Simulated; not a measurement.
**C3H8S2: single points with varied inputs**

How do the results and run time of C3H8S2 respond when the settings are drawn wide?

Method: the settings change from run to run; program: unnamed code, Gaussian basis.

## 1. The relaxed structure

The structure was relaxed beforehand with PBE0-D4 in a triple-zeta def2 set.

SMILES `CCSSC`, 13 atoms, charge 0, spin multiplicity 1.

Atoms are counted from 1 here; the program's logs count them from 0.

Bond lengths: C1–C2 1.512 Å, C1–H6 1.092 Å, C1–H7 1.092 Å, C1–H8 1.094 Å, C2–S3 1.816 Å, C2–H9 1.095 Å, C2–H10 1.092 Å, S3–S4 2.028 Å, S4–C5 1.805 Å, C5–H11 1.093 Å, C5–H12 1.089 Å, C5–H13 1.090 Å. Angles: C2–C1–H6 110.5°, C2–C1–H7 111.0°, C2–C1–H8 110.5°, H6–C1–H7 108.2°, H6–C1–H8 108.1°, H7–C1–H8 108.5°, C1–C2–S3 114.1°, C1–C2–H9 111.5°, C1–C2–H10 111.8°, S3–C2–H9 103.3°, S3–C2–H10 108.6°, H9–C2–H10 107.1°, C2–S3–S4 103.8°, S3–S4–C5 103.2°, S4–C5–H11 106.3°, S4–C5–H12 110.5°, S4–C5–H13 111.3°, H11–C5–H12 109.4° and more.

Geometry (Å):

```mol
C3H8S2
  3D, bonds by distance, orders not assigned

 13 12  0  0  0  0  0  0  0  0999 V2000
   -0.7546   -1.1114    1.5960 C   0  0
    0.4766   -1.0294    0.7224 C   0  0
    0.1298   -1.1128   -1.0582 S   0  0
   -0.9334    0.5750   -1.4248 S   0  0
    0.3480    1.8110   -1.7233 C   0  0
   -1.4343   -0.2852    1.3780 H   0  0
   -1.2912   -2.0471    1.4285 H   0  0
   -0.4790   -1.0540    2.6527 H   0  0
    1.1437   -1.8817    0.8886 H   0  0
    1.0552   -0.1247    0.9220 H   0  0
   -0.1731    2.7347   -1.9859 H   0  0
    0.9862    1.5069   -2.5519 H   0  0
    0.9465    1.9839   -0.8292 H   0  0
  1  2  8  0
  2  3  8  0
  3  4  8  0
  4  5  8  0
  1  6  8  0
  1  7  8  0
  1  8  8  0
  2  9  8  0
  2 10  8  0
  5 11  8  0
  5 12  8  0
  5 13  8  0
M  END
```

## 2. r2SCAN50/def2-TZVPD

in.yaml reads:

```yaml
crystal:
  periodic: [false, false, false]
  atoms:
    - {symbol: C, position_ang: [-0.754594, -1.111441, 1.596002]}
    - {symbol: C, position_ang: [0.476642, -1.029366, 0.722395]}
    - {symbol: S, position_ang: [0.129786, -1.112799, -1.058185]}
    - {symbol: S, position_ang: [-0.933374, 0.575016, -1.424834]}
    - {symbol: C, position_ang: [0.347962, 1.810979, -1.723298]}
    - {symbol: H, position_ang: [-1.434302, -0.285249, 1.378002]}
    - {symbol: H, position_ang: [-1.291199, -2.047084, 1.428461]}
    - {symbol: H, position_ang: [-0.479014, -1.054041, 2.652700]}
    - {symbol: H, position_ang: [1.143707, -1.881668, 0.888581]}
    - {symbol: H, position_ang: [1.055165, -0.124664, 0.922008]}
    - {symbol: H, position_ang: [-0.173118, 2.734683, -1.985893]}
    - {symbol: H, position_ang: [0.986199, 1.506890, -2.551907]}
    - {symbol: H, position_ang: [0.946539, 1.983944, -0.829232]}
basis:
  gaussian: {orbitals: def2-TZVPD}
hamiltonian: {xc: {name: r2SCAN50}}
output: {forces: true}
```

On the command line:

```bash
$ dft run in.yaml --threads 4 --pin off --events-out ev --progress --plain --max-ram 10444MiB
```

The program printed:

```text
Functional definition: r2SCAN50
  name "r2SCAN50"
  cite "Bursch, Neugebauer, Ehlert & Grimme, J. Chem. Phys. 156, 134105 (2022) doi:10.1063/5.0086040"
  cite "Furness, Kaplan, Ning, Perdew & Sun, J. Phys. Chem. Lett. 11, 8208 (2020) doi:10.1021/acs.jpclett.0c02405"
  cite "Furness, Kaplan, Ning, Perdew & Sun, J. Phys. Chem. Lett. 11, 9248 (2020) doi:10.1021/acs.jpclett.0c03077"
  parent r2scan
  parameter a = 0.5
  parameter k0 = 0.174
  parameter k1 = 0.065
  parameter a1 = 4.9479
  exchange = (1 - a)*r2scan_x(k0 = k0, k1 = k1, a1 = a1) + a*exact_x
  correlation = r2scan_c
1785 factors; their error is unknown
mean field evaluation 1: about -24904.3470 eV, gradient 5.0e1 eV
mean field evaluation 2: about -24905.4835 eV, gradient 4.4e1 eV
mean field evaluation 4: about -24910.1217 eV, gradient 1.7e0 eV
mean field evaluation 8: about -24910.1300 eV, gradient 8.9e-2 eV
mean field evaluation 16: about -24910.2391 eV, gradient 1.9e-4 eV
mean field -24910.23912831 eV, -915.4344031990 hartree, gradient 1.5e-5 eV, S^2 0.000000; 0 other end points of the search recorded, 0 dependent functions left out
the calculation of the forces begins
reference -24910.23914176 eV, -915.4344036933 hartree; 29, 29 occupied and 246, 246 virtual orbitals, 1785 factors
Total energy: -24910.23914176 eV, -915.4344036933 hartree
Atom 0 at    -0.754594    -1.111441     1.596002 Å, force    -0.071202     0.005817     0.023046 eV/Å
Atom 1 at     0.476642    -1.029366     0.722395 Å, force     0.098311     0.002424    -0.038207 eV/Å
Atom 2 at     0.129786    -1.112799    -1.058185 Å, force    -0.098021     0.267822     0.257681 eV/Å
Atom 3 at    -0.933374     0.575016    -1.424834 Å, force     0.375328    -0.028025     0.015577 eV/Å
Atom 4 at     0.347962     1.810979    -1.723298 Å, force     0.017436     0.021540    -0.007185 eV/Å
Atom 5 at    -1.434302    -0.285249     1.378002 Å, force     0.201002    -0.237509     0.058405 eV/Å
Atom 6 at    -1.291199    -2.047084     1.428461 Å, force     0.164252     0.262856     0.038545 eV/Å
Atom 7 at    -0.479014    -1.054041     2.652700 Å, force    -0.063780    -0.018008    -0.305304 eV/Å
Atom 8 at     1.143707    -1.881668     0.888581 Å, force    -0.203772     0.244076    -0.045854 eV/Å
Atom 9 at     1.055165    -0.124664     0.922008 Å, force    -0.182104    -0.259216    -0.060952 eV/Å
Atom 10 at    -0.173118     2.734683    -1.985893 Å, force     0.142712    -0.275256     0.077346 eV/Å
Atom 11 at     0.986199     1.506890    -2.551907 Å, force    -0.196847     0.076816     0.244622 eV/Å
Atom 12 at     0.946539     1.983944    -0.829232 Å, force    -0.183315    -0.063337    -0.257720 eV/Å
Dipole moment:     0.264326     0.229618     0.285942 e Å
```

It took 4.8 s on 4 threads of Intel Xeon 6975P-C, shared host; peak memory 1.1 GiB.

Largest force 0.384 eV/Å, dipole 2.17 D.

## 3. SVWN5/cc-pVTZ-DK

in.yaml: that of step 2 with these lines changed.

```diff
@@ -17,4 +17,4 @@
 basis:
-  gaussian: {orbitals: def2-TZVPD}
-hamiltonian: {xc: {name: r2SCAN50}}
+  gaussian: {orbitals: cc-pVTZ-DK}
+hamiltonian: {xc: {name: SVWN5}}
 output: {forces: true}
```

Launched as before.

The program printed:

```text
Functional definition: SVWN5
  name "SVWN5"
  cite "Dirac, Proc. Camb. Phil. Soc. 26, 376 (1930) doi:10.1017/S0305004100016108"
  cite "Slater, Phys. Rev. 81, 385 (1951) doi:10.1103/PhysRev.81.385"
  cite "Vosko, Wilk & Nusair, Can. J. Phys. 58, 1200 (1980) doi:10.1139/p80-159"
  exchange = slater_x
  correlation = vwn5_c
1515 factors; their error is unknown
mean field evaluation 1: about -24851.0143 eV, gradient 9.0e1 eV
mean field evaluation 2: about -24803.6280 eV, gradient 1.5e2 eV
mean field evaluation 4: about -24868.7795 eV, gradient 1.7e1 eV
mean field evaluation 8: about -24869.5611 eV, gradient 1.5e-1 eV
mean field evaluation 16: about -24869.5087 eV, gradient 5.1e-3 eV
mean field -24869.50869688 eV, -913.9375874519 hartree, gradient 1.8e-5 eV, S^2 0.000000; 0 other end points of the search recorded, 0 dependent functions left out
the calculation of the forces begins
reference -24869.50873636 eV, -913.9375889027 hartree; 29, 29 occupied and 241, 241 virtual orbitals, 1515 factors
Total energy: -24869.50873636 eV, -913.9375889027 hartree
Relativity: scalar
Atom 0 at    -0.754594    -1.111441     1.596002 Å, force     0.483439    -0.001735    -0.327574 eV/Å
Atom 1 at     0.476642    -1.029366     0.722395 Å, force    -0.560808    -0.025617     0.102591 eV/Å
Atom 2 at     0.129786    -1.112799    -1.058185 Å, force     0.088795    -0.153472     0.033199 eV/Å
Atom 3 at    -0.933374     0.575016    -1.424834 Å, force    -0.105606     0.136897     0.013315 eV/Å
Atom 4 at     0.347962     1.810979    -1.723298 Å, force    -0.173961    -0.208205     0.060867 eV/Å
Atom 5 at    -1.434302    -0.285249     1.378002 Å, force    -0.182449     0.249373    -0.100650 eV/Å
Atom 6 at    -1.291199    -2.047084     1.428461 Å, force    -0.136329    -0.240958    -0.057480 eV/Å
Atom 7 at    -0.479014    -1.054041     2.652700 Å, force     0.057754     0.022165     0.262562 eV/Å
Atom 8 at     1.143707    -1.881668     0.888581 Å, force     0.184371    -0.227478     0.018954 eV/Å
Atom 9 at     1.055165    -0.124664     0.922008 Å, force     0.168742     0.266119     0.035792 eV/Å
Atom 10 at    -0.173118     2.734683    -1.985893 Å, force    -0.141583     0.239697    -0.066699 eV/Å
Atom 11 at     0.986199     1.506890    -2.551907 Å, force     0.162196    -0.098185    -0.230988 eV/Å
Atom 12 at     0.946539     1.983944    -0.829232 Å, force     0.155439     0.041400     0.256113 eV/Å
Dipole moment:     0.253874     0.219828     0.265628 e Å
```

Run time: 1.3 s. Hardware: 4 threads of Intel Xeon 6975P-C, shared host.

Largest force 0.584 eV/Å, dipole 2.06 D.

## 4. HSE06/cc-pVTZ-DK

Options: charge -1, multiplicity 2, finite nuclei, D3(BJ) dispersion, the search for lower states set to off.

in.yaml: that of step 3 with these lines changed.

```diff
@@ -17,4 +17,6 @@
 basis:
-  gaussian: {orbitals: cc-pVTZ-DK}
-hamiltonian: {xc: {name: SVWN5}}
-output: {forces: true}
+  gaussian: {orbitals: cc-pVTZ-DK, nuclear_model: gaussian}
+total_charge: -1
+magnetization: {spin_polarized: true, initial_magnetization: 1}
+hamiltonian: {xc: {name: HSE06}, dispersion: d3bj}
+scf: {lower_state_search: off}
```

Launched as before.

The program printed:

```text
Functional definition: HSE06
  name "HSE06"
  cite "Heyd, Scuseria & Ernzerhof, J. Chem. Phys. 118, 8207 (2003) doi:10.1063/1.1564060"
  cite "Krukau, Vydrov, Izmaylov & Scuseria, J. Chem. Phys. 125, 224106 (2006) doi:10.1063/1.2404663"
  cite "Heyd & Scuseria, J. Chem. Phys. 120, 7274 (2004) doi:10.1063/1.1668634"
  cite "Ernzerhof & Perdew, J. Chem. Phys. 109, 3313 (1998) doi:10.1063/1.476928"
  cite "Perdew, Burke & Ernzerhof, Phys. Rev. Lett. 77, 3865 (1996) doi:10.1103/PhysRevLett.77.3865"
  parent pbe
  parameter a = 0.25
  parameter omega = 0.11/bohr
  # The whole range is PBE's own exchange, as in plane waves. The composition of these papers is wPBEh.
  exchange = pbe_x - a*pbe_x_sr(omega) + a*exact_x_sr(omega)
  correlation = pbe_c
these checks for a lower state are left out or cut short: stability, starts, cluster_reference, orbital_swaps, neighbouring_geometries, increment
1574 factors; their error is unknown
128 factors; integrals over basis functions are off by at most 3.6e-7 eV
mean field evaluation 1: about -24953.7131 eV, gradient 3.9e1 eV
mean field evaluation 2: about -24943.2576 eV, gradient 5.8e1 eV
mean field evaluation 4: about -24960.7771 eV, gradient 9.5e0 eV
mean field evaluation 8: about -24961.3775 eV, gradient 3.1e-1 eV
mean field evaluation 16: about -24961.3856 eV, gradient 9.4e-3 eV
mean field -24961.38555776 eV, -917.3139998128 hartree, gradient 6.0e-6 eV, S^2 0.753736; 0 other end points of the search recorded, 0 dependent functions left out
reference -24961.38560486 eV, -917.3140015438 hartree; 30, 29 occupied and 240, 241 virtual orbitals, 1574 factors
Total energy: -24961.60951142 eV, -917.3222299579 hartree
Relativity: scalar
Checks for a lower state left out: stability, starts, cluster_reference, orbital_swaps, neighbouring_geometries, increment
```

Run time: 4 s. Hardware: 4 threads of Intel Xeon 6975P-C, shared host; peak memory 1 GiB.

⟨S²⟩ 0.754.

## 5. B3LYP/cc-pVTZ-DK

in.yaml: that of step 4 with these lines changed.

```diff
@@ -17,6 +17,3 @@
 basis:
-  gaussian: {orbitals: cc-pVTZ-DK, nuclear_model: gaussian}
-total_charge: -1
-magnetization: {spin_polarized: true, initial_magnetization: 1}
-hamiltonian: {xc: {name: HSE06}, dispersion: d3bj}
-scf: {lower_state_search: off}
+  gaussian: {orbitals: cc-pVTZ-DK}
+hamiltonian: {xc: {name: B3LYP}}
```

The command is unchanged.

The program printed:

```text
Functional definition: B3LYP
  name "B3LYP"
  cite "Stephens, Devlin, Chabalowski & Frisch, J. Phys. Chem. 98, 11623 (1994) doi:10.1021/j100096a001"
  cite "Becke, Phys. Rev. A 38, 3098 (1988) doi:10.1103/PhysRevA.38.3098"
  cite "Lee, Yang & Parr, Phys. Rev. B 37, 785 (1988) doi:10.1103/PhysRevB.37.785"
  cite "Vosko, Wilk & Nusair, Can. J. Phys. 58, 1200 (1980) doi:10.1139/p80-159"
  parameter a0 = 0.2
  parameter ax = 0.72
  parameter ac = 0.81
  exchange = (1 - a0 - ax)*slater_x + ax*b88_x + a0*exact_x
  correlation = (1 - ac)*vwn_rpa_c + ac*lyp_c
1547 factors; their error is unknown
mean field evaluation 1: about -24964.6232 eV, gradient 7.2e1 eV
mean field evaluation 2: about -24953.6802 eV, gradient 9.3e1 eV
mean field evaluation 4: about -24976.4419 eV, gradient 5.0e0 eV
mean field evaluation 8: about -24976.4998 eV, gradient 9.5e-2 eV
mean field evaluation 16: about -24976.4976 eV, gradient 1.6e-4 eV
mean field -24976.49761790 eV, -917.8693577797 hartree, gradient 1.3e-5 eV, S^2 0.000000; 0 other end points of the search recorded, 0 dependent functions left out
reference -24976.49790622 eV, -917.8693683752 hartree; 29, 29 occupied and 241, 241 virtual orbitals, 1547 factors
Total energy: -24976.49790622 eV, -917.8693683752 hartree
Relativity: scalar
```

Run time: 1.8 s. Hardware: 4 threads of Intel Xeon 6975P-C, shared host.

## 6. LC-wPBE/x2c-TZVPPall

This run has atoms shaken by 0.08 Å, the search for lower states set to light.

in.yaml reads:

```yaml
crystal:
  periodic: [false, false, false]
  atoms:
    - {symbol: C, position_ang: [-0.701300, -1.145890, 1.616504]}
    - {symbol: C, position_ang: [0.537866, -1.010916, 0.832150]}
    - {symbol: S, position_ang: [0.206334, -1.184084, -1.129558]}
    - {symbol: S, position_ang: [-0.758826, 0.549332, -1.320301]}
    - {symbol: C, position_ang: [0.430561, 1.701683, -1.599543]}
    - {symbol: H, position_ang: [-1.438648, -0.392292, 1.288365]}
    - {symbol: H, position_ang: [-1.356327, -2.031530, 1.433247]}
    - {symbol: H, position_ang: [-0.280707, -0.996989, 2.656435]}
    - {symbol: H, position_ang: [1.203516, -1.798490, 0.921868]}
    - {symbol: H, position_ang: [1.050185, -0.167373, 0.887218]}
    - {symbol: H, position_ang: [-0.321205, 2.784813, -1.948677]}
    - {symbol: H, position_ang: [1.018130, 1.558977, -2.494247]}
    - {symbol: H, position_ang: [0.939024, 1.934114, -0.807575]}
basis:
  gaussian: {orbitals: x2c-TZVPPall}
hamiltonian: {xc: {name: LC-wPBE}}
scf: {lower_state_search: light}
output: {forces: true}
```

Launched as before.

The program printed:

```text
Functional definition: LC-wPBE
  name "LC-wPBE"
  cite "Vydrov & Scuseria, J. Chem. Phys. 125, 234109 (2006) doi:10.1063/1.2409292"
  cite "Heyd & Scuseria, J. Chem. Phys. 120, 7274 (2004) doi:10.1063/1.1668634"
  cite "Ernzerhof & Perdew, J. Chem. Phys. 109, 3313 (1998) doi:10.1063/1.476928"
  cite "Perdew, Burke & Ernzerhof, Phys. Rev. Lett. 77, 3865 (1996) doi:10.1103/PhysRevLett.77.3865"
  parent pbe
  parameter omega = 0.4/bohr
  exchange = pbe_x_sr(omega) + exact_x_lr(omega)
  correlation = pbe_c
1596 factors; their error is unknown
472 factors; integrals over basis functions are off by at most 2.6e-5 eV
mean field evaluation 1: about -24960.4770 eV, gradient 4.5e1 eV
mean field evaluation 2: about -24962.4020 eV, gradient 3.5e1 eV
mean field evaluation 4: about -24965.0999 eV, gradient 1.7e0 eV
mean field evaluation 8: about -24965.1096 eV, gradient 1.3e-1 eV
mean field evaluation 16: about -24965.0627 eV, gradient 8.7e-4 eV
mean field -24965.06266611 eV, -917.4491310524 hartree, gradient 6.7e-5 eV, S^2 0.000000; 0 other end points of the search recorded, 0 dependent functions left out
the calculation of the forces begins
reference -24965.06266612 eV, -917.4491310527 hartree; 29, 29 occupied and 260, 260 virtual orbitals, 1596 factors
Total energy: -24965.06266612 eV, -917.4491310527 hartree
Relativity: scalar
Atom 0 at    -0.701300    -1.145890     1.616504 Å, force    -0.863989     0.514406     0.606428 eV/Å
Atom 1 at     0.537866    -1.010916     0.832150 Å, force    -2.903907    -3.703541    -4.386683 eV/Å
Atom 2 at     0.206334    -1.184084    -1.129558 Å, force     0.498576     0.238825     2.471479 eV/Å
Atom 3 at    -0.758826     0.549332    -1.320301 Å, force    -2.655226    -1.571680    -0.197434 eV/Å
Atom 4 at     0.430561     1.701683    -1.599543 Å, force    -3.880684     4.136235    -6.120821 eV/Å
Atom 5 at    -1.438648    -0.392292     1.288365 Å, force     0.655457     0.453974     0.725890 eV/Å
Atom 6 at    -1.356327    -2.031530     1.433247 Å, force     1.407956    -0.037333     0.535116 eV/Å
Atom 7 at    -0.280707    -0.996989     2.656435 Å, force    -1.556929    -0.307675    -0.652939 eV/Å
Atom 8 at     1.203516    -1.798490     0.921868 Å, force     1.348119    -1.719948     0.688617 eV/Å
Atom 9 at     1.050185    -0.167373     0.887218 Å, force     1.941422     4.034623     0.582110 eV/Å
Atom 10 at    -0.321205     2.784813    -1.948677 Å, force     2.487259    -3.326182     1.328480 eV/Å
Atom 11 at     1.018130     1.558977    -2.494247 Å, force     0.311589    -0.245291    -0.058066 eV/Å
Atom 12 at     0.939024     1.934114    -0.807575 Å, force     3.210357     1.533586     4.477823 eV/Å
Dipole moment:     0.265637     0.213762     0.289481 e Å
```

It took 2.5 s on 4 threads of Intel Xeon 6975P-C, shared host.

Largest force 8.345 eV/Å, dipole 2.15 D.

## 7. B2GP-PLYP/def2-SVPD

Set apart from the defaults: atoms shaken by 0.15 Å.

in.yaml reads:

```yaml
crystal:
  periodic: [false, false, false]
  atoms:
    - {symbol: C, position_ang: [-0.619001, -1.272116, 1.515601]}
    - {symbol: C, position_ang: [0.185181, -1.116743, 0.729403]}
    - {symbol: S, position_ang: [0.146971, -1.119679, -0.832658]}
    - {symbol: S, position_ang: [-0.664983, 0.661073, -1.308721]}
    - {symbol: C, position_ang: [0.257242, 1.973407, -1.715124]}
    - {symbol: H, position_ang: [-1.438479, -0.174418, 1.217993]}
    - {symbol: H, position_ang: [-1.288754, -2.140005, 1.412970]}
    - {symbol: H, position_ang: [-0.528549, -1.018006, 2.678417]}
    - {symbol: H, position_ang: [1.167885, -1.639044, 1.311347]}
    - {symbol: H, position_ang: [0.961347, -0.187695, 0.945878]}
    - {symbol: H, position_ang: [-0.313029, 2.913746, -2.102374]}
    - {symbol: H, position_ang: [0.919575, 1.570058, -2.496379]}
    - {symbol: H, position_ang: [0.825389, 2.056105, -0.868873]}
basis:
  gaussian: {orbitals: def2-SVPD}
hamiltonian: {xc: {name: B2GP-PLYP}}
```

Launched as before.

The program printed:

```text
Functional definition: B2GP-PLYP
  name "B2GP-PLYP"
  cite "Karton, Tarnopolsky, Lamère, Schatz & Martin, J. Phys. Chem. A 112, 12868 (2008) doi:10.1021/jp801805p"
  cite "Becke, Phys. Rev. A 38, 3098 (1988) doi:10.1103/PhysRevA.38.3098"
  cite "Lee, Yang & Parr, Phys. Rev. B 37, 785 (1988) doi:10.1103/PhysRevB.37.785"
  parameter a = 0.65
  parameter c = 0.36
  exchange = (1 - a)*b88_x + a*exact_x
  correlation = (1 - c)*lyp_c + c*(mp2_os + mp2_ss)
1728 factors; integrals over basis functions are off by at most 9.6e-4 eV
mean field evaluation 1: about -24865.5276 eV, gradient 4.7e1 eV
mean field evaluation 2: about -24865.7181 eV, gradient 4.7e1 eV
mean field evaluation 4: about -24870.9726 eV, gradient 4.5e0 eV
mean field evaluation 8: about -24871.0390 eV, gradient 4.1e-1 eV
mean field evaluation 16: about -24871.0397 eV, gradient 3.5e-4 eV
mean field -24871.03973032 eV, -913.9938518932 hartree, gradient 2.3e-6 eV, S^2 0.000000; 0 other end points of the search recorded, 0 dependent functions left out
13 core orbitals not correlated: weight in the atoms' cores, before any rotation towards them, 1.000 or more for the frozen orbitals, at most 0.000 for the correlated occupied ones
reference -24871.03987590 eV, -913.9938572432 hartree; 16, 16 occupied and 149, 149 virtual orbitals, 1728 factors
second order -24.22503355 eV of doubles, -0.00000000 eV of singles
Total energy: -24879.76088798 eV, -914.3143485257 hartree
```

Run time: 2.5 s. Hardware: 4 threads of Intel Xeon 6975P-C, shared host.

## 8. wB97X-V/def2-TZVP

in.yaml reads:

```yaml
crystal:
  periodic: [false, false, false]
  atoms:
    - {symbol: C, position_ang: [-0.754594, -1.111441, 1.596002]}
    - {symbol: C, position_ang: [0.476642, -1.029366, 0.722395]}
    - {symbol: S, position_ang: [0.129786, -1.112799, -1.058185]}
    - {symbol: S, position_ang: [-0.933374, 0.575016, -1.424834]}
    - {symbol: C, position_ang: [0.347962, 1.810979, -1.723298]}
    - {symbol: H, position_ang: [-1.434302, -0.285249, 1.378002]}
    - {symbol: H, position_ang: [-1.291199, -2.047084, 1.428461]}
    - {symbol: H, position_ang: [-0.479014, -1.054041, 2.652700]}
    - {symbol: H, position_ang: [1.143707, -1.881668, 0.888581]}
    - {symbol: H, position_ang: [1.055165, -0.124664, 0.922008]}
    - {symbol: H, position_ang: [-0.173118, 2.734683, -1.985893]}
    - {symbol: H, position_ang: [0.986199, 1.506890, -2.551907]}
    - {symbol: H, position_ang: [0.946539, 1.983944, -0.829232]}
basis:
  gaussian: {orbitals: def2-TZVP}
hamiltonian: {xc: {name: wB97X-V}}
```

The command is unchanged.

The program printed:

```text
Functional definition: wB97X-V
  name "wB97X-V"
  cite "Mardirossian & Head-Gordon, Phys. Chem. Chem. Phys. 16, 9904 (2014) doi:10.1039/C3CP54374A"
  cite "Becke, J. Chem. Phys. 107, 8554 (1997) doi:10.1063/1.475007"
  cite "Vydrov & Van Voorhis, J. Chem. Phys. 133, 244103 (2010) doi:10.1063/1.3521275"
  parameter omega = 0.3/bohr
  parameter cx = 0.167
  parameter cx1 = 0.603
  parameter cx2 = 1.194
  parameter css0 = 0.556
  parameter css1 = -0.257
  parameter cos0 = 1.219
  parameter cos1 = -1.850
  parameter b = 6.0
  parameter c = 0.01
  exchange = spin_sum(e_x_unif_sr(omega)*poly(b97_u_x, 1 - cx, cx1, cx2)) + cx*exact_x_sr(omega) + exact_x_lr(omega)
  correlation = spin_sum(e_c_pw_same_spin*poly(b97_u_same, css0, css1))
      + integral(e_c_pw_opposite_spin*poly(b97_u_opposite, cos0, cos1)) + vv10(b, c)
1434 factors; their error is unknown
375 factors; integrals over basis functions are off by at most 9.9e-6 eV
mean field evaluation 1: about -24906.1816 eV, gradient 4.3e1 eV
mean field evaluation 2: about -24908.0089 eV, gradient 3.3e1 eV
mean field evaluation 4: about -24910.4300 eV, gradient 1.3e0 eV
mean field evaluation 8: about -24910.4478 eV, gradient 4.6e-1 eV
mean field evaluation 16: about -24910.4482 eV, gradient 5.2e-5 eV
mean field -24910.44816112 eV, -915.4420850128 hartree, gradient 5.2e-5 eV, S^2 0.000000; 0 other end points of the search recorded, 0 dependent functions left out
reference -24910.44815899 eV, -915.4420849346 hartree; 29, 29 occupied and 186, 186 virtual orbitals, 1434 factors
Total energy: -24910.44815899 eV, -915.4420849346 hartree
```

Run time: 3.3 s. Hardware: 4 threads of Intel Xeon 6975P-C, shared host.

[end of part 1 of 2]
